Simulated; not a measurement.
With plane-wave PAW PBE+D3(BJ), WS₂ in the hexagonal phase (P6_3/mmc; W on 2c, S on 4f) relaxes to a = 3.154 Å, c = 12.135 Å. W has 6 nearest neighbours from 2.41 Å (trigonal prismatic); S has 3 nearest neighbours from 2.41 Å (trigonal pyramidal). Its formation energy from the elements is -0.88 eV/atom, with no fitted shifts.

It is gapped at this level: 0.88 eV (indirect). The valence maximum lies at Γ and the conduction minimum on the K–Γ line, 48 % of the way from K (6 equivalent valleys). Gap from PBE+D3(BJ) with spin–orbit coupling: 0.84 eV. The electron mass is 0.45, 0.52, 0.52 mₑ (principal values). The hole mass is 0.55, 0.55, 0.89 mₑ (principal values).

An equation-of-state fit gives a bulk modulus of 48.9 GPa.

Measured, for comparison: gap (eV) 1.35 [bulk 2H; room temperature; as given in Carlos M. O. Bastos, Rafael Besse, Juarez L. F. Da Silva et al., Physical Review Materials (2019), arXiv:1903.08112] against 0.88 (0.84 with spin–orbit coupling); a (Å) 3.153 [room temperature; 300 K; as given in arXiv:1605.07067] against 3.154; c (Å) 12.323 [room temperature; 300 K; as given in arXiv:1605.07067] against 12.135. The calculation is for a static lattice.

The PBE+D3(BJ) relaxation kept the symmetry of its start. The run is not spin-polarised. The references are the lowest solids computed at this level, not always the standard phases. Scalar-relativistic: spin–orbit coupling is off unless named, which matters more the heavier the elements.

Potentials: the earlier of the program's two PAW sets.
